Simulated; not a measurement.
According to DFT-PBEsol with PAW potentials, Ni in the fcc (Cu type) structure (Fm-3m) relaxes to a = 3.464 Å. Ni has 12 nearest neighbours from 2.45 Å (cuboctahedral).

Electronic character: metallic (no gap). The magnetic state found is ferromagnetic.

The bulk modulus is 231 GPa. The relaxed-ion elastic constants in GPa are C11 = 318, C12 = 185, C44 = 151. The elastic constants imply a Debye temperature near 518 K.

Measured, for comparison: a (Å) 3.508 [static lattice; 0 K; as given in Daniel Mejia-Rodriguez, S. B. Trickey, Physical review. B. (2018), arXiv:1807.09216] against 3.464; B₀ (GPa) 192 [static lattice; 0 K; as given in Daniel Mejia-Rodriguez, S. B. Trickey, Physical review. B. (2018), arXiv:1807.09216] against 231; C11 (GPa) 261 [0 K or low temperature; 0 K; as given in Changle Li, Song Lu, Levente Vitos, Scripta Materialia (2021), arXiv:2102.01972] against 318. The calculation is for a static lattice.

The cell was relaxed with PBEsol under the symmetry of its start. The final state is ferromagnetic, chosen from 3 collinear starts compared on coarse meshes (ties went to the first, and starts can fall back to one state), not a proven ground state. Textbook magnetic order: ferromagnetic. As this level gives no gap, shear constants depend on the k-mesh and smearing (Fermi–Dirac, 0.1 eV here). On the denser mesh and wider smearing of the elastic run this cell carries a stress of 0.3 GPa.

Potentials: the earlier of the program's two PAW sets. The files were generated under PBE; for other functionals the program regenerates the frozen cores, and for LDA and PBEsol the local potential too.
